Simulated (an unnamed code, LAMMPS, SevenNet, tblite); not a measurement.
Fluorite CaF2, equilibrium lattice constant a

Reference value: 5.466 Å (measured, temperature not stated, not corrected to a static lattice; as tabulated in Råsander and Moram (2015), arXiv:1505.02379).

What do ionic model grimes-caf2, GFN2-xTB, SevenNet-l3i5, LDA, PBE, r²SCAN+rVV10, B3LYP (VWN-RPA form) give, and how far is each from the reference?


```csv
level (code),value (Å),difference (%)
"ionic model grimes-caf2 (rigid ions, LAMMPS)",5.492,+0.48
GFN2-xTB (tblite),4.832,-11.6
SevenNet-l3i5,5.511,+0.82
LDA (unnamed code),5.326,-2.56
PBE (unnamed code),5.511,+0.82
r²SCAN+rVV10 (unnamed code),5.417,-0.90
B3LYP (VWN-RPA form) (unnamed code),5.498,+0.59
```

The reference's temperature isn't stated, so close values are not ranked against it. Off by more than 1.25 %, or 1.75 % on the side where a correction would as a rule narrow the miss (bounds picked here): GFN2-xTB (-11.6 %), LDA (-2.56 %).

The measured value isn't corrected to a static lattice, so vibrations enter the comparison. A static lattice is as a rule a little smaller than the measured one.  GFN2-xTB: the cell moved over 20 % in volume from its start. GFN2-xTB: the method was fitted mainly to molecules. GFN2-xTB: the run uses a supercell at the zone centre in place of a k mesh. Cutoffs and k meshes differ between the levels. The unnamed code's density-functional and Hartree–Fock values are scalar-relativistic unless marked +SOC, with PAW data made under PBE.

Empirical potentials (ionic model grimes-caf2) are fitted to chosen data: where that held the value shown, agreement is built in, and what lay outside the fit can be far off. Machine-learned potentials (SevenNet-l3i5) are trained on DFT data: a solid inside that data is no test of them.

Differences are worked out from the printed values.

The unnamed code is a quantum-chemistry and plane-wave program.
